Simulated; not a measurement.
# Data sheet: SiC (DFT)

SiC:
```xyz
4
Lattice="3.0564 0.0000 0.0000 -1.5282 2.6469 0.0000 0.0000 0.0000 5.0158" Properties=species:S:1:pos:R:3 pbc="T T T"
Si     1.5282     0.8823     0.0026
Si     0.0000     1.7646     2.5105
C      1.5282     0.8823     3.1333
C      0.0000     1.7646     0.6254
```

Space group P6_3mc (No. 186), wurtzite; conventional cell a = b = 3.0564 Å, c = 5.0158 Å, α = β = 90.00°, γ = 120.00°.

Method: LDA (plane waves, PAW). Geometry: relaxed at this level of theory. Other levels are named where they apply.

### Cell and energy

| Quantity | Result |
|---|---|
| Volume per atom | 10.14 Å³ |
| Density | 3.28 g/cm³ |
| Formation energy from the elements (no fitted shifts) | -0.28 eV/atom |

### Electronic structure

| Property | Result |
|---|---|
| Band gap | 2.13 eV (indirect) |
| Valence-band maximum | at Γ |
| Conduction-band minimum | at K (2 equivalent valleys) |
| Smallest direct gap on the standard path | 3.92 eV |
| Electron effective mass | 0.26, 0.43, 0.43 mₑ (principal values) |
| Hole effective mass, band 1 of 2 at the edge | 2.6 along x, 1.6 along z (mₑ) |
| Hole effective mass, band 2 of 2 at the edge | 0.33 along x, 1.6 along z (mₑ) |

### Mechanics

| Quantity | Result |
|---|---|
| Bulk modulus (Birch–Murnaghan fit) | 230 GPa |
| Pressure derivative B′ | 3.9 |
| Elastic constants (relaxed ions, GPa) | C11 = 521, C12 = 115, C13 = 59.4, C33 = 564, C44 = 155 |
| Mechanical stability | stable (all eigenvalues of C positive) |
| Hill bulk and shear moduli | 230 and 191 GPa |
| Young's modulus | 449 GPa |
| Poisson's ratio | 0.18 |
| Debye temperature from the elastic constants | 1150 K |
| Piezoelectric stress constants (proper, relaxed ions, C/m²) | e15 = e24 = 0.09, e31 = e32 = 0.23, e33 = -0.51 |

### Dielectric response

| Item | Result |
|---|---|
| Electronic dielectric constant ε∞ (DFPT) | 6.89 (xx = yy), 7.24 (zz) |
| Static dielectric constant ε0 (ions relaxed, cell fixed) | 10.2 (xx = yy), 11.3 (zz) |
| Born charges (a third of the trace) | Si +2.76, C -2.76 e |
| Largest static χ(2) component | 12 pm/V |

### Phonons

| Property | Result |
|---|---|
| Highest zone-centre frequency (without LO–TO term) | 841 cm⁻¹ |
| Zone-centre stability | no imaginary mode at Γ |
| Dynamical stability on the path | stable (no imaginary branch) |
| Zero-point energy | 111.0 meV/atom |
| Vibrational entropy at 300 K | 8.5 J/(K·mol of atoms) |

Measured values beside these (the calculation is for a static lattice, so differences also hold thermal and zero-point effects unless the basis says static lattice):

| quantity | measured | LDA | basis and source |
|---|---|---|---|
| gap (eV) | 3.33 | 2.13 | temperature not stated; as given in Daiki Deguchi, Kazunori Sato, Hiori Kino et al., Japanese Journal of Applied Physics (2016), arXiv:1512.06930 |
| a (Å) | 3.076 | 3.056 | room temperature; as given in Beate Paulus, Fa-Jian Shi, Hermann Stoll, Journal of Physics Condensed Matter (1997), arXiv:cond-mat/9701136 |
| c (Å) | 5.048 | 5.016 | room temperature; as given in Beate Paulus, Fa-Jian Shi, Hermann Stoll, Journal of Physics Condensed Matter (1997), arXiv:cond-mat/9701136 |

Symmetry was held in the LDA relaxation. Signs of piezoelectric constants follow the polarity of the cell as given. The references are the lowest solids computed at this level, not always the standard phases.

Potentials: the later of the program's two PAW sets.
